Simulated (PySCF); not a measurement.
# SO: from the state search to spectroscopic constants

What are the lowest state that PBE0 finds, the bond length, vibrational wavenumber and bond energy of SO, and how much do these hang on the method?

The runs use PySCF 2.14.0; S x2c-TZVPPall, O x2c-TZVPPall, spin-free X2C with a Gaussian nucleus.

### 1 The job

The job is set up so:

```
atoms                         : S, O
charge                        : 0
basis                         : S x2c-TZVPPall, O x2c-TZVPPall
Hamiltonian                   : spin-free X2C with a Gaussian nucleus
basis functions               : 73
electrons treated             : 24
masses in u                   : 31.9721, 15.9949
levels                        : PBE0, PBE, r²SCAN, r²SCANh, MN15, B3LYP, TPSS, CAM-B3LYP, HF, MP2, SCS-MP2, CCSD, CCSD(T)
grid                          : 80 radial by 434 angular points
occupations                   : held fixed by the projection of orbital angular momentum
dissociation limit            : S + O, each in its ground configuration
starting distance in angstrom : 1.585
values of 2S to try           : 0, 2, 4
```

The run is started by

```
> OMP_NUM_THREADS=1 python dia.py task.json out
```

Further steps of the session: The PBE0 curve of the state that the search chose; Excited determinants; PBE; r²SCAN; r²SCANh; MN15 (hybrid meta-GGA); B3LYP (global hybrid GGA); TPSS (meta-GGA); CAM-B3LYP (range-separated hybrid); ROHF; Adding correlation.

Before running it: what results should come out? Wanted: for each run, Re; ωe; De; μ.

As calculated:

Lowest PBE0 solution found, without spin–orbit coupling: ³Σ⁻ (triplet), unpaired electrons π ↑↑. State 2 has its PBE0 minimum 0.31 eV higher, as a spin-mixed determinant (⟨S²⟩ = 1.01), so this is no gap between pure states. State 3 has its PBE0 minimum 1.35 eV higher. The other levels ran on the lowest alone.

```csv
level,Re (Å),ωe (cm⁻¹),De (eV),μ (D)
ROHF,1.434,1376,2.29,-2.14
ROHF-SCS-MP2,1.497,1125,5.38,n/a
ROHF-CCSD,1.480,1198,4.75,n/a
ROHF-CCSD(T),1.493,1144,5.07,n/a
PBE,1.506,1106,6.08,-1.50
TPSS,1.504,1110,5.60,-1.48
r²SCAN,1.490,1155,5.72,-1.49
r²SCANh,1.482,1184,5.51,-1.53
B3LYP,1.490,1152,5.44,-1.64
PBE0,1.480,1198,5.46,-1.59
MN15,1.471,1229,5.47,-1.68
CAM-B3LYP,1.478,1205,5.44,-1.70
measured,1.481087,1149.22,n/a,n/a
```

De is counted to S + O in their ground configurations. A positive dipole means S(−)O(+). No constants: ROHF-MP2 (the points don't follow one smooth fit).

Measured values: Huber and Herzberg, Constants of Diatomic Molecules, 1979.

Differences from the measured constants:

| level | Re (mÅ) | ωe (%) |
| --- | --- | --- |
| ROHF | -47 | +19.7 |
| ROHF-SCS-MP2 | +16 | -2.1 |
| ROHF-CCSD | -1 | +4.3 |
| ROHF-CCSD(T) | +12 | -0.5 |
| PBE | +25 | -3.8 |
| TPSS | +23 | -3.4 |
| r²SCAN | +9 | +0.5 |
| r²SCANh | +1 | +3.0 |
| B3LYP | +9 | +0.3 |
| PBE0 | -1 | +4.2 |
| MN15 | -10 | +6.9 |
| CAM-B3LYP | -4 | +4.8 |

In words: Against the measured constants, the bond length is nearest at ROHF-CCSD and r²SCANh and PBE0 (1 mÅ off) and farthest at ROHF (-47 mÅ); the wavenumber is nearest at B3LYP (+0.3 %) and farthest at ROHF (+19.7 %). Hartree–Fock falls on the short and stiff side, its usual fault. PBE has the long and soft bond that GGAs tend to give. Of the levels with a De here, ROHF gives the least (2.29 eV) and PBE the most (6.08 eV).

Correlated steps freeze 6 core orbitals. T1 is 0.029 near the minimum (highest on the curve 0.067), which may point to more than one leading configuration.

**Sources of the measured values.**

From Huber and Herzberg, Constants of Diatomic Molecules, 1979, for the gas: bond length Re 1.48109 Å; harmonic wavenumber ωe 1149.22 cm⁻¹.
